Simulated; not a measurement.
Results of r²SCAN (PAW) for chalcopyrite CuGaS₂.

Numerical settings: plane-wave cutoff 560 eV, 10×10×10 k mesh, Fermi–Dirac smearing 0.01 eV, no spin polarisation, scalar-relativistic PAW data made under PBE.

Cell (measured lattice):

```cif
data_Cu4Ga4S8
_chemical_formula_sum 'Ga4 Cu4 S8'
_space_group_name_H-M_alt 'I-42d'
_space_group_IT_number 122
_space_group_name_Hall 'I -4 2bw'
_cell_length_a 5.35120
_cell_length_b 5.35120
_cell_length_c 10.47800
_cell_angle_alpha 90.000
_cell_angle_beta 90.000
_cell_angle_gamma 90.000
loop_
_atom_site_label
_atom_site_type_symbol
_atom_site_symmetry_multiplicity
_atom_site_Wyckoff_symbol
_atom_site_fract_x
_atom_site_fract_y
_atom_site_fract_z
_atom_site_occupancy
Ga1 Ga 4 b 0.00000 0.00000 0.50000 1
Cu1 Cu 4 a 0.00000 0.00000 0.00000 1
S1 S 8 d 0.24633 0.25000 0.12500 1
```
(The calculation used a cell of 8 atoms; values per cell refer to that cell.)

**Question.** Give the computed band gap.

**Answer.** 
band gap: 1.13 eV (direct)

Measured, for comparison: band gap 2.5 eV (temperature not stated, not corrected to a static lattice, direct or pseudo-direct at Γ; as tabulated in Ghosh et al. (2024), arXiv:2401.16805).

Note: cell and atoms aren't relaxed at this level (largest force component 0.25 eV/Å, pressure -0.9 GPa).

Spin–orbit coupling is not included.

The computed numbers hold no vibrational or temperature effects.

It cost very roughly 5 core-minutes of CPU time.
